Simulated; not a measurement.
# C₂H₅NO: inputs that go wrong

Aim: try 3 inputs for C₂H₅NO as typed, read how each ends, and find what has to change.

Program: an electronic-structure code, Gaussian basis. Level of theory: the settings change from run to run. These are calculated values, not measurements.

**1. The molecule**

The structure was relaxed beforehand with PBE0-D4 in a triple-zeta def2 set.

9 atoms, charge 0, spin multiplicity 1.

Atoms are counted from 1 here; the program's logs count them from 0.

Bond lengths: C1–N2 1.441 Å, C1–H5 1.093 Å, C1–H6 1.093 Å, C1–H7 1.089 Å, N2–C3 1.351 Å, N2–H8 1.005 Å, C3–O4 1.209 Å, C3–H9 1.106 Å. Angles: N2–C1–H5 111.3°, N2–C1–H6 111.3°, N2–C1–H7 107.5°, H5–C1–H6 108.9°, H5–C1–H7 108.9°, H6–C1–H7 108.8°, C1–N2–C3 122.9°, C1–N2–H8 119.4°, C3–N2–H8 117.6°, N2–C3–O4 125.5°, N2–C3–H9 112.0°, O4–C3–H9 122.5°.

**2. Input 1**

Input file in.yaml:

```yaml
crystal:
  periodic: [false, false, false]
  atoms:
    - {symbol: C, position_ang: [-0.320008, 0.595917, -0.882364]}
    - {symbol: N, position_ang: [-0.338725, -0.404461, 0.154302]}
    - {symbol: C, position_ang: [0.657272, -0.546874, 1.055210]}
    - {symbol: O, position_ang: [1.660894, 0.125804, 1.103684]}
    - {symbol: H, position_ang: [-0.361833, 0.139374, -1.874365]}
    - {symbol: H, position_ang: [-1.155517, 1.292752, -0.777775]}
    - {symbol: H, position_ang: [0.613086, 1.148898, -0.787858]}
    - {symbol: H, position_ang: [-1.123159, -1.028862, 0.223833]}
    - {symbol: H, position_ang: [0.456490, -1.368748, 1.768332]}
basis:
  gaussian: {orbitals: cc-pVTZ, final_grid: {core_spheres: 1, valence_spheres: 1, degree: 5}}
total_charge: 1
magnetization: {spin_polarized: true, initial_magnetization: 1}
hamiltonian: {xc: {name: r2SCAN}}
output: {forces: true}
```

Run with:

```
> dft run in.yaml --threads 2 --pin off --events-out ev --progress --plain --max-ram 4352MiB
```

Standard output, cut to the lines that bear on the results:

```text
Functional definition: r2SCAN
  name "r2SCAN"
  cite "Furness, Kaplan, Ning, Perdew & Sun, J. Phys. Chem. Lett. 11, 8208 (2020) doi:10.1021/acs.jpclett.0c02405"
  cite "Furness, Kaplan, Ning, Perdew & Sun, J. Phys. Chem. Lett. 11, 9248 (2020) doi:10.1021/acs.jpclett.0c03077"
  parent r2scan
[...]
970 factors; their error is unknown
[...]
mean field -5658.36631982 eV, -207.9411268750 hartree, gradient 2.4e-5 eV, S^2 0.833677; 1 other end points of the search recorded, 0 dependent functions left out
[...]
reference -5658.36634130 eV, -207.9411276643 hartree; 16, 15 occupied and 174, 175 virtual orbitals, 970 factors
Total energy: -5658.36634130 eV, -207.9411276643 hartree
Atom 0 at    -0.320008     0.595917    -0.882364 Å, force     1.566801    -1.730036     3.116613 eV/Å
Atom 1 at    -0.338725    -0.404461     0.154302 Å, force     7.521361     0.042923     5.585363 eV/Å
Atom 2 at     0.657272    -0.546874     1.055210 Å, force     8.508542    10.756589    -4.986455 eV/Å
Atom 3 at     1.660894     0.125804     1.103684 Å, force   -26.706359   -15.842507    -3.289242 eV/Å
Atom 4 at    -0.361833     0.139374    -1.874365 Å, force     0.331697     3.295258     8.014625 eV/Å
Atom 5 at    -1.155517     1.292752    -0.777775 Å, force     6.537144    -5.561924    -0.561809 eV/Å
Atom 6 at     0.613086     1.148898    -0.787858 Å, force    -6.958615    -3.592343    -1.429797 eV/Å
Atom 7 at    -1.123159    -1.028862     0.223833 Å, force     8.260974     6.012546    -0.169030 eV/Å
Atom 8 at     0.456490    -1.368748     1.768332 Å, force     0.938456     6.619494    -6.280269 eV/Å
Dipole moment:    -0.772905    -0.324223    -0.239775 e Å
```

It took 5.5 s on 2 threads of Arm Neoverse V1, shared host.

**Diagnosis.** It ended without an error, which proves nothing about the input. The integration grid is far too coarse. It also asks for charge 1 and multiplicity 2, another species or state than the molecule above. Its energy carries the error of the grid. To mend it, drop final_grid and take the default grid, and set charge and spin to those of the species named.

**3. Input 2**

Input file in.yaml:

```yaml
crystal:
  periodic: [false, false, false]
  atoms:
    - {symbol: C, position_ang: [-0.320008, 0.595917, -0.882364]}
    - {symbol: N, position_ang: [-0.338725, -0.404461, 0.154302]}
    - {symbol: C, position_ang: [0.657272, -0.546874, 1.055210]}
    - {symbol: O, position_ang: [1.660894, 0.125804, 1.103684]}
    - {symbol: H, position_ang: [-0.361833, 0.139374, -1.874365]}
    - {symbol: H, position_ang: [-1.155517, 1.292752, -0.777775]}
    - {symbol: H, position_ang: [0.613086, 1.148898, -0.787858]}
    - {symbol: H, position_ang: [-1.123159, -1.028862, 0.223833]}
    - {symbol: H, position_ang: [0.456490, -1.368748, 1.768332]}
basis:
  gaussian: {orbitals: cc-pVTZ}
hamiltonian: {xc: {name: wB97}}
smearing: {width: 0.1}
output: {forces: true}
```

The command is unchanged.

Standard output:

```text
Error: YAML parse error: error: line 16 column 1: unknown field `smearing`, expected one of crystal, accuracy, basis, kpoints, hamiltonian, magnetization, projection, total_charge, correlation, batch, efield, external_charges, scf, relax, neb, saddle, md, ramp, phonons, dielectric, real_time, elastic, magnetic_configurations, gw, evaluate, workflow, output, checkpoint, execution
  --> <input>:16:1
   |
14 |   gaussian: {orbitals: cc-pVTZ}
15 | hamiltonian: {xc: {name: wB97}}
16 | smearing: {width: 0.1}
   | ^ unknown field `smearing`, expected one of crystal, accuracy, basis, kpoints, hamiltonian, magnetization, projection, total_charge, correlation, batch, efield, external_charges, scf, relax, neb, saddle, md, ramp, phonons, dielectric, real_time, elastic, magnetic_configurations, gw, evaluate, workflow, output, checkpoint, execution
17 | output: {forces: true}
   |
```

Wall time 0.05 s (2 threads of Arm Neoverse V1, shared host).

What is wrong: The program refused the input. The input holds a key that doesn't belong there. Fix: remove the key, or spell it as the input reference has it.

**4. Input 3**

Input file in.yaml:

```yaml
crystal:
  periodic: [false, false, false]
  atoms:
    - {symbol: C, position_ang: [-0.247044, 0.714483, -0.992946]}
    - {symbol: N, position_ang: [-0.454655, -0.215820, 0.189007]}
    - {symbol: C, position_ang: [0.818902, -0.573860, 0.905060]}
    - {symbol: O, position_ang: [1.656321, 0.317458, 1.302130]}
    - {symbol: H, position_ang: [-0.139075, 0.091490, -2.109926]}
    - {symbol: H, position_ang: [-1.308736, 1.271932, -0.921805]}
    - {symbol: H, position_ang: [0.590080, 1.077564, -0.706702]}
    - {symbol: H, position_ang: [-1.302992, -0.955779, 0.269238]}
    - {symbol: H, position_ang: [0.148884, -1.640945, 1.668985]}
basis:
  gaussian: {orbitals: def2-mTZVP}
hamiltonian: {xc: {name: B3LYP5}, pseudopotentials: {relativity: scalar}}
accuracy: high
relax: {f_tol: 0.0001, max_steps: 2}
output: {forces: true}
```

Launched as before.

Standard output:

```text
Functional definition: B3LYP5
  name "B3LYP5"
  cite "Stephens, Devlin, Chabalowski & Frisch, J. Phys. Chem. 98, 11623 (1994) doi:10.1021/j100096a001"
  cite "Becke, Phys. Rev. A 38, 3098 (1988) doi:10.1103/PhysRevA.38.3098"
  cite "Lee, Yang & Parr, Phys. Rev. B 37, 785 (1988) doi:10.1103/PhysRevB.37.785"
  cite "Vosko, Wilk & Nusair, Can. J. Phys. 58, 1200 (1980) doi:10.1139/p80-159"
  parameter a0 = 0.2
  parameter ax = 0.72
  parameter ac = 0.81
  exchange = (1 - a0 - ax)*slater_x + ax*b88_x + a0*exact_x
  correlation = (1 - ac)*vwn5_c + ac*lyp_c
2139 factors; integrals over basis functions are off by at most 2.1e-9 eV
mean field evaluation 1: about -5680.9626 eV, gradient 6.7e1 eV
mean field evaluation 2: about -5645.6215 eV, gradient 1.4e2 eV
mean field evaluation 4: about -5689.7224 eV, gradient 1.4e1 eV
mean field evaluation 8: about -5690.1183 eV, gradient 3.4e-1 eV
mean field evaluation 16: about -5690.1202 eV, gradient 2.8e-5 eV
mean field -5690.12022068 eV, -209.1080612079 hartree, gradient 4.2e-8 eV, S^2 0.000000; 0 other end points of the search recorded, 0 dependent functions left out
the calculation of the forces begins
reference -5690.12026158 eV, -209.1080627109 hartree; 16, 16 occupied and 80, 80 virtual orbitals, 2139 factors
relax step   1: F+E_penalty+E_count = -5690.12022068 eV  Δ(F+E_penalty+E_count) = +0.000e0 eV  max|allowed force component| = 8.910e0 eV/Å  Δτ_max = 0.0000 Å  (33 SCF iters, accepted)
these checks for a lower state are left out or cut short: starts, cluster_reference, orbital_swaps, neighbouring_geometries, increment
2140 factors; integrals over basis functions are off by at most 3.6e-9 eV
mean field evaluation 32: about -5693.0631 eV, gradient 6.7e-8 eV
mean field -5693.06306581 eV, -209.2162087719 hartree, gradient 6.7e-8 eV, S^2 0.000000; 0 other end points of the search recorded, 0 dependent functions left out
the calculation of the forces begins
reference -5693.06310644 eV, -209.2162102648 hartree; 16, 16 occupied and 80, 80 virtual orbitals, 2140 factors
relax step   2: F+E_penalty+E_count = -5693.06306581 eV  Δ(F+E_penalty+E_count) = -2.943e0 eV  max|allowed force component| = 3.318e0 eV/Å  Δτ_max = 0.1948 Å  (40 SCF iters, accepted)
Error: geometry relaxation did not converge after 2 steps: max|allowed force component| = 3.32e0 eV/Å (threshold 1.0e-4). Raise `relax.max_steps` over both its present limit and 2, loosen `relax.f_tol`, or start from a geometry closer to equilibrium. Where this run's directory can be resumed (`checkpoint.write`), a resume goes on for up to `relax.max_steps` more
```

Wall time 12 s (2 threads of Arm Neoverse V1, shared host).

Diagnosis: The run did not converge. The relaxation is allowed too few steps for its threshold. The start was also shaken off the relaxed geometry, so there is far to go. Its coordinates are also moved off the relaxed structure. Cure: raise relax.max_steps.

**5. Summary**

```
input              level          ended                                                      cause    time
    1     r2SCAN/cc-pVTZ      converged                     the integration grid is far too coarse   5.5 s
    2       wB97/cc-pVTZ        refused            the input holds a key that doesn't belong there  0.05 s
    3  B3LYP5/def2-mTZVP  not converged  the relaxation is allowed too few steps for its threshold    12 s
```

**Reading.** 1 converged, 1 refused, 1 not converged. A refusal costs next to no computing time. The dangerous case is the input that converges on a wrong geometry, charge, spin, basis or grid: often only a look at the input shows it.
